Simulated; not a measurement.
According to the unnamed program at the r²SCAN level (PAW), CuCl in the zinc blende structure (F-43m) relaxes to a = 5.357 Å. Cu has 4 nearest neighbours from 2.32 Å (tetrahedral); Cl has 4 nearest neighbours from 2.32 Å (tetrahedral). Its formation energy from the elements is -0.50 eV/atom, with no fitted shifts.

The Kohn–Sham gap is 0.96 eV (direct). The valence maximum lies at Γ and the conduction minimum at Γ. HSE06 on the same cell gives 2.40 eV. The electron mass is 0.27 mₑ (isotropic).

The bulk modulus is 56.9 GPa. The relaxed-ion elastic constants in GPa are C11 = 64.0, C12 = 53.3, C44 = 13.3. The elastic constants imply a Debye temperature near 185 K. Perturbation theory gives ε∞ = 4.50. Letting the ions move raises it to ε0 = 6.99. Born charges are Cu +1.03, Cl -1.03 e. The phonon dispersion is stable (no imaginary branch). Without the LO–TO term the highest mode at Γ lies at 155 cm^-1. Bader charges are Cu +0.64, Cl -0.64 e.

Measured, for comparison: gap (eV) 3.39 [0 K or low temperature; 2 K; as given in arXiv:1206.3780] against 0.96; HSE06 2.40; a (Å) 5.409 [0 K or low temperature; extrapolated to low temperature; as given in arXiv:1206.3780] against 5.357; B₀ (GPa) 38.1 [temperature not stated; as given in Abhijith M. Gopakumar, M. K. Gupta, R. Mittal et al., Physical Chemistry Chemical Physics (2017), arXiv:1612.07068] against 56.9. The calculation is for a static lattice.

The cell was relaxed with r²SCAN under the symmetry of its start. The run is not spin-polarised. The references are the lowest solids computed at this level, not always the standard phases (solids in place of the gases).

Potentials: the earlier of the program's two PAW sets. The files were generated under PBE; for other functionals the program regenerates the frozen cores, and for LDA and PBEsol the local potential too.
